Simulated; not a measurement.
# SiP (quartet): correlated methods under varied settings at distance Si1–P2 = 4.334 Å, part 2 of 2

Gaussian basis; the settings change from run to run. The steps go on from the part before.

## 8. CCSD(T) on ROHF/STO-3G

Input file in.yaml:

```yaml
crystal:
  periodic: [false, false, false]
  atoms:
    - {symbol: Si, position_ang: [0.000000, 0.000000, 0.000000]}
    - {symbol: P, position_ang: [0.000000, 0.000000, 4.334000]}
basis:
  gaussian: {orbitals: STO-3G}
magnetization: {spin_polarized: false, initial_magnetization: 3}
correlation: {method: ccsd_t, electrons: outside_noble_gas}
scf: {omitted_lower_state_checks: [cluster_reference]}
output: {forces: true}
```

The run is started by

```bash
$ dft run in.yaml --threads 1 --pin off --events-out ev --progress --plain --max-ram 2393MiB
```

Standard output:

```text
Functional definition: HF
  name "HF"
  cite "Fock, Z. Phys. 61, 126 (1930) doi:10.1007/BF01340294"
  parent pbe
  exchange = exact_x
  correlation = 0
these checks for a lower state are left out or cut short: cluster_reference
179 factors; integrals over basis functions are off by at most 9.0e-6 eV
mean field evaluation 1: about -16925.3409 eV, gradient 5.0e0 eV
mean field evaluation 2: about -16925.3411 eV, gradient 5.0e0 eV
mean field evaluation 4: about -16925.3792 eV, gradient 4.5e0 eV
mean field evaluation 8: about -16925.4141 eV, gradient 4.4e0 eV
mean field evaluation 16: about -16928.9828 eV, gradient 2.0e-7 eV
mean field evaluation 32: about -16932.0061 eV, gradient 4.1e0 eV
mean field evaluation 64: about -16932.3602 eV, gradient 3.0e-6 eV
mean field evaluation 96: about -16931.3344 eV, gradient 8.0e-3 eV
mean field evaluation 128: about -16931.3491 eV, gradient 3.3e-7 eV
mean field evaluation 160: about -16932.3623 eV, gradient 2.5e-6 eV
mean field -16932.36230708 eV, -622.2528376177 hartree, gradient 7.2e-7 eV, S^2 3.750000; 13 other end points of the search recorded, 0 dependent functions left out
10 core orbitals not correlated: weight in the atoms' cores, before any rotation towards them, 1.000 or more for the frozen orbitals, at most 0.000 for the correlated occupied ones
reference -16932.36230708 eV, -622.2528376177 hartree; 6, 3 occupied and 2, 5 virtual orbitals, 179 factors
second order -0.45837732 eV of doubles, -0.00005700 eV of singles
cycle   1  -0.65695466 eV  change   -2.0e-1 eV  update   5.6e-2
cycle   2  -0.81701813 eV  change   -1.6e-1 eV  update   3.4e-2
cycle   3  -1.09985671 eV  change   -2.8e-1 eV  update   2.5e-2
cycle   4  -0.94827939 eV  change    1.5e-1 eV  update   1.8e-2
cycle   5  -1.01579285 eV  change   -6.8e-2 eV  update   9.9e-3
cycle   6  -1.01098601 eV  change    4.8e-3 eV  update   6.3e-4
cycle   7  -1.00589310 eV  change    5.1e-3 eV  update   5.9e-4
cycle   8  -1.01463030 eV  change   -8.7e-3 eV  update   1.5e-3
cycle   9  -1.01051994 eV  change    4.1e-3 eV  update   2.1e-4
cycle  10  -1.01058272 eV  change   -6.3e-5 eV  update   7.6e-4
cycle  11  -1.01621952 eV  change   -5.6e-3 eV  update   7.5e-4
cycle  12  -1.01576762 eV  change    4.5e-4 eV  update   1.2e-4
cycle  13  -1.01581612 eV  change   -4.8e-5 eV  update   7.7e-5
cycle  14  -1.01572427 eV  change    9.2e-5 eV  update   8.0e-5
cycle  15  -1.01574345 eV  change   -1.9e-5 eV  update   7.5e-5
cycle  16  -1.01585750 eV  change   -1.1e-4 eV  update   7.6e-5
cycle  17  -1.01563167 eV  change    2.3e-4 eV  update   7.2e-5
cycle  18  -1.01564618 eV  change   -1.5e-5 eV  update   5.6e-5
cycle  19  -1.01564506 eV  change    1.1e-6 eV  update   4.3e-5
cycle  20  -1.01565321 eV  change   -8.1e-6 eV  update   3.7e-5
cycle  21  -1.01565608 eV  change   -2.9e-6 eV  update   3.3e-5
cycle  22  -1.01566631 eV  change   -1.0e-5 eV  update   2.6e-5
cycle  23  -1.01566943 eV  change   -3.1e-6 eV  update   1.6e-5
cycle  24  -1.01566284 eV  change    6.6e-6 eV  update   1.0e-5
cycle  25  -1.01566333 eV  change   -4.9e-7 eV  update   6.6e-6
cycle  26  -1.01567072 eV  change   -7.4e-6 eV  update   3.6e-6
cycle  27  -1.01567268 eV  change   -2.0e-6 eV  update   1.8e-6
cycle  28  -1.01567182 eV  change    8.6e-7 eV  update   1.2e-6
cycle  29  -1.01566939 eV  change    2.4e-6 eV  update   7.2e-7
cycle  30  -1.01566899 eV  change    4.0e-7 eV  update   3.3e-7
cycle  31  -1.01566889 eV  change    9.9e-8 eV  update   3.0e-7
cycle  32  -1.01566906 eV  change   -1.7e-7 eV  update   2.3e-7
cycle  33  -1.01566922 eV  change   -1.6e-7 eV  update   2.7e-7
cycle   1  -1.01566955 eV  update   4.2e-7
cycle   2  -1.01566885 eV  change    7.1e-7 eV  update   4.1e-7
cycle   3  -1.01566857 eV  change    2.7e-7 eV  update   3.7e-7
cycle   4  -1.01566849 eV  change    7.7e-8 eV  update   3.6e-7
cycle   5  -1.01566851 eV  change   -1.4e-8 eV  update   3.6e-7
cycle   6  -1.01566854 eV  change   -3.4e-8 eV  update   3.6e-7
cycle   7  -1.01566859 eV  change   -4.9e-8 eV  update   3.6e-7
cycle   8  -1.01566870 eV  change   -1.1e-7 eV  update   2.7e-7
cycle   9  -1.01566879 eV  change   -9.6e-8 eV  update   1.5e-7
cycle  10  -1.01566882 eV  change   -2.2e-8 eV  update   8.3e-8
cycle  11  -1.01566881 eV  change    8.8e-9 eV  update   6.0e-8
cycle  12  -1.01566880 eV  change    4.6e-9 eV  update   4.9e-8
cycle  13  -1.01566882 eV  change   -1.7e-8 eV  update   4.0e-8
cycle  14  -1.01566884 eV  change   -2.6e-8 eV  update   3.0e-8
cycle  15  -1.01566886 eV  change   -1.3e-8 eV  update   2.5e-8
cycle  16  -1.01566885 eV  change    8.7e-9 eV  update   2.0e-8
cycle  17  -1.01566883 eV  change    1.9e-8 eV  update   1.6e-8
cycle  18  -1.01566883 eV  change    2.5e-9 eV  update   1.4e-8
cycle  19  -1.01566883 eV  change   9.2e-11 eV  update   1.5e-8
cycle  20  -1.01566883 eV  change   5.4e-10 eV  update   1.4e-8
cycle  21  -1.01566883 eV  change   9.1e-10 eV  update   1.2e-8
cycle  22  -1.01566882 eV  change    9.9e-9 eV  update   8.5e-9
cycle  23  -1.01566881 eV  change    8.4e-9 eV  update   4.6e-9
cycle  24  -1.01566880 eV  change    3.5e-9 eV  update   3.5e-9
cycle  25  -1.01566880 eV  change    1.4e-9 eV  update   3.1e-9
cycle  26  -1.01566880 eV  change   3.6e-10 eV  update   2.7e-9
cycle  27  -1.01566880 eV  change   3.1e-10 eV  update   2.5e-9
cycle  28  -1.01566880 eV  change   4.4e-10 eV  update   2.5e-9
cycle  29  -1.01566880 eV  change   2.2e-10 eV  update   2.5e-9
cycle  30  -1.01566880 eV  change  -5.4e-10 eV  update   2.5e-9
cycle  31  -1.01566880 eV  change  -1.7e-10 eV  update   2.4e-9
cycle  32  -1.01566880 eV  change   7.0e-10 eV  update   2.4e-9
cycle  33  -1.01566880 eV  change    2.0e-9 eV  update   2.2e-9
cycle  34  -1.01566880 eV  change   9.4e-10 eV  update   2.1e-9
cycle  35  -1.01566880 eV  change   7.1e-10 eV  update   2.0e-9
cycle  36  -1.01566880 eV  change  -3.2e-10 eV  update   1.9e-9
cycle  37  -1.01566880 eV  change  -6.9e-11 eV  update   1.8e-9
cycle  38  -1.01566880 eV  change  -1.7e-12 eV  update   1.8e-9
cycle  39  -1.01566880 eV  change  -7.4e-11 eV  update   1.8e-9
cycle  40  -1.01566880 eV  change  -3.3e-10 eV  update   1.8e-9
cycle  41  -1.01566880 eV  change  -5.9e-10 eV  update   1.7e-9
cycle  42  -1.01566880 eV  change   1.2e-11 eV  update   1.7e-9
cycle  43  -1.01566880 eV  change  -2.7e-10 eV  update   1.7e-9
cycle  44  -1.01566880 eV  change   7.7e-10 eV  update   1.7e-9
cycle  45  -1.01566880 eV  change  -1.6e-10 eV  update   1.7e-9
cycle  46  -1.01566880 eV  change  -1.2e-10 eV  update   1.7e-9
cycle  47  -1.01566880 eV  change  -2.9e-10 eV  update   1.7e-9
cycle  48  -1.01566880 eV  change  -3.9e-10 eV  update   1.6e-9
cycle  49  -1.01566880 eV  change  -8.6e-11 eV  update   1.6e-9
cycle  50  -1.01566880 eV  change   3.2e-11 eV  update   1.6e-9
cycle  51  -1.01566880 eV  change  -4.3e-10 eV  update   1.6e-9
cycle  52  -1.01566880 eV  change   5.3e-11 eV  update   1.6e-9
cycle  53  -1.01566880 eV  change  -2.7e-10 eV  update   1.6e-9
cycle  54  -1.01566880 eV  change   5.4e-11 eV  update   1.6e-9
cycle  55  -1.01566880 eV  change  -1.2e-10 eV  update   1.6e-9
cycle  56  -1.01566880 eV  change  -4.4e-11 eV  update   1.6e-9
cycle  57  -1.01566880 eV  change   3.1e-10 eV  update   1.6e-9
cycle  58  -1.01566880 eV  change   5.7e-10 eV  update   1.5e-9
cycle  59  -1.01566880 eV  change  -3.2e-11 eV  update   1.5e-9
cycle  60  -1.01566880 eV  change  -4.6e-11 eV  update   1.5e-9
cycle  61  -1.01566880 eV  change   2.9e-11 eV  update   1.5e-9
cycle  62  -1.01566880 eV  change   7.8e-11 eV  update   1.5e-9
cycle  63  -1.01566880 eV  change   2.5e-10 eV  update   1.5e-9
cycle  64  -1.01566880 eV  change   2.2e-10 eV  update   1.5e-9
cycle  65  -1.01566880 eV  change  -3.5e-10 eV  update   1.5e-9
cycle  66  -1.01566880 eV  change  -2.5e-10 eV  update   1.5e-9
cycle  67  -1.01566880 eV  change  -6.5e-11 eV  update   1.5e-9
cycle  68  -1.01566880 eV  change   1.2e-10 eV  update   1.5e-9
cycle  69  -1.01566880 eV  change  -4.8e-11 eV  update   1.5e-9
cycle  70  -1.01566880 eV  change  -7.8e-10 eV  update   1.4e-9
cycle  71  -1.01566880 eV  change  -4.1e-10 eV  update   1.3e-9
perturbative correction -0.00014805 eV, -0.0000054408 hartree
WARN: in the space of 8 natural orbitals, full CI finds another state of this spin 1.492 eV below this run's state, or below the method's energy where it doesn't find this run's state
WARN: the results are in doubt because among natural orbitals full CI differs from the method by -0.092 eV
the calculation of the forces begins
Total energy: -16933.37812393 eV, -622.2901681984 hartree
Atom 0 at     0.000000     0.000000     0.000000 Å, force    -0.000000    -0.000000     0.010632 eV/Å
Atom 1 at     0.000000     0.000000     4.334000 Å, force     0.000000     0.000000    -0.010632 eV/Å
Dipole moment:    -0.000000    -0.000000     0.004826 e Å
In doubt: among natural orbitals full CI differs from the method by -0.092 eV
Checks for a lower state left out: cluster_reference
```

Run time: 0.96 s. Hardware: 1 thread of Arm Neoverse V2, shared host.

From the report: correlation -1.0158 eV; T1 0.000; largest double amplitude 0.40. The program marks this result as in doubt; its last lines say why.

## 9. CCSD on UHF/cc-pVTZ-DK

Input file in.yaml:

```yaml
crystal:
  periodic: [false, false, false]
  atoms:
    - {symbol: Si, position_ang: [0.000000, 0.000000, 0.000000]}
    - {symbol: P, position_ang: [0.000000, 0.000000, 4.334000]}
basis:
  gaussian: {orbitals: cc-pVTZ-DK}
magnetization: {spin_polarized: true, initial_magnetization: 3}
correlation: {method: ccsd, electrons: outside_noble_gas}
```

The command is unchanged.

Standard output, cut to the lines that bear on the results:

```text
Functional definition: HF
  name "HF"
  cite "Fock, Z. Phys. 61, 126 (1930) doi:10.1007/BF01340294"
  parent pbe
[...]
398 factors; integrals over basis functions are off by at most 7.7e-4 eV
[...]
mean field -17169.85859295 eV, -630.9806651428 hartree, gradient 3.2e-6 eV, S^2 4.771543; 28 other end points of the search recorded, 0 dependent functions left out
determinant -17169.85859295 eV, -630.9806651428 hartree, with singles and doubles -17174.64601051 eV, -631.1565994931 hartree
determinant -17169.85293682 eV, -630.9804572839 hartree, with singles and doubles -17174.63047910 eV, -631.1560287241 hartree
determinant -17169.79933036 eV, -630.9784872826 hartree, with singles and doubles -17174.58695476 eV, -631.1544292344 hartree
determinant -17169.39899166 eV, -630.9637751070 hartree, with singles and doubles -17174.23072631 eV, -631.1413380801 hartree
[...]
determinant -17169.38598892 eV, -630.9632972649 hartree, with singles and doubles -17174.16078095 eV, -631.1387676356 hartree
determinant -17169.33397918 eV, -630.9613859424 hartree, with singles and doubles -17174.12089177 eV, -631.1373017354 hartree
determinant -17169.33150004 eV, -630.9612948356 hartree, with singles and doubles -17174.11830181 eV, -631.1372065560 hartree
10 core orbitals not correlated: weight in the atoms' cores, before any rotation towards them, 1.000 or more for the frozen orbitals, at most 0.000 for the correlated occupied ones
reference -17169.85859295 eV, -630.9806651428 hartree; 6, 3 occupied and 52, 55 virtual orbitals, 398 factors
second order -3.65129905 eV of doubles, -0.00000000 eV of singles
cycle   1  -4.76415873 eV  change   -7.3e-7 eV  update   4.0e-6
WARN: the results are in doubt because among natural orbitals full CI differs from the method by -0.242 eV
Total energy: -17174.62275168 eV, -631.1557447468 hartree
Relativity: scalar
In doubt: among natural orbitals full CI differs from the method by -0.242 eV
```

It took 30 s on 1 thread of Arm Neoverse V2, shared host.

From the report: ⟨S²⟩ of the determinant 4.772 (pure quartet: 3.75); correlation -4.7642 eV; T1 0.015; largest double amplitude 0.16. The determinant is far from a pure spin state, so its energy mixes those of several spin states (harmless only where they are near-degenerate, as at dissociation). Mind the lines of doubt at the end of the log.

## 10. The runs in one table

 † marks a result that the program doubts.

| level | correlated | functions | energy (eV) | time |
| --- | --- | --- | --- | --- |
| HF/6-31G* |  | 38 | -17129.7695 | 1.1 s |
| NEVPT4(SD)(9,6)/def2-SVP | valence | 36 | -17127.8261 | 3.1 s |
| MRCISD+Q(relaxed)(5,7)/6-31G | valence | 26 | -17131.1516 | 4.4 s |
| CASSCF(15,9)/6-31G (mean of several states) |  | 26 | -17125.9996 | 8.5 s |
| CASSCF(3,6)/6-31G (mean of several states) |  | 26 | -17126.7761 | 0.69 s |
| CASSCF(3,4)/6-31G (excited root 1 of an average) |  | 26 | -17127.5514 | 3.9 s |
| CCSD(T) on ROHF/STO-3G † | outside noble gas | 18 | -16933.3781 | 0.96 s |
| CCSD on UHF/cc-pVTZ-DK † | outside noble gas | 68 | -17174.6228 | 30 s |

## 11. What came out

What follows sums up all 2 parts.

| quantity | value |
| --- | --- |
| runs | 8 |
| quickest | CASSCF(3,6)/6-31G (mean of several states), 0.69 s |
| slowest | CCSD on UHF/cc-pVTZ-DK †, 30 s |

Total energies in different bases, with other cores or another treatment of relativity can't be set against each other. CCSD on UHF/cc-pVTZ-DK † took 43 times as long as CASSCF(3,6)/6-31G (mean of several states); the jobs differ in more than the method.
